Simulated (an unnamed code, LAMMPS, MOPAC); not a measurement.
**Rock-salt PbS, elastic constant C12**

Reference value: 16.2 GPa (measured, temperature not stated, no zero-point or thermal correction; as tabulated in Oses et al. (2018), arXiv:1811.08464).

| level (code) | value (GPa) | cell (Å³/atom) | difference (%) |
|---|---|---|---|
| ionic model fan2014 (rigid ions, LAMMPS) | 16.2 | 26.19 | 0.0 |
| PM6 semi-empirical Hartree-Fock (MOPAC) | 42.6 | 20.82 | +163 |
| PBE (unnamed code) | 16.8 | 27.12 | +3.7 |
| B3LYP (VWN-RPA form) (unnamed code) | 19.4 | 28.08 | +19.8 |
| Hartree–Fock (unnamed code) | 23.2 | 29.56 | +43 |

The reference's temperature isn't stated, so close values are not ranked against it. Off by more than 25 %, or 35 % on the side where a correction would as a rule narrow the miss (bounds picked here): PM6 semi-empirical Hartree-Fock (MOPAC) (+163 %), Hartree–Fock (+43 %).

The measured value isn't corrected to a static lattice, so vibrations enter the comparison.  Density-functional levels without +SOC have no spin–orbit coupling. PM6 semi-empirical Hartree-Fock (MOPAC): the relaxed volume lies over a fifth from the starting cell. PM6 semi-empirical Hartree-Fock (MOPAC): the method was fitted mainly to molecules. PM6 semi-empirical Hartree-Fock (MOPAC): the run uses a supercell at the zone centre in place of a k mesh. Each level is taken at its own relaxed cell. K meshes differ between the levels. The unnamed code's density-functional and Hartree–Fock values are scalar-relativistic unless marked +SOC, with PAW data made under PBE.

Empirical potentials (ionic model fan2014) are fitted to chosen data: where that held the value shown, agreement is built in, and what lay outside the fit can be far off.

Differences are worked out from the printed values.

The unnamed code is an electronic-structure program.
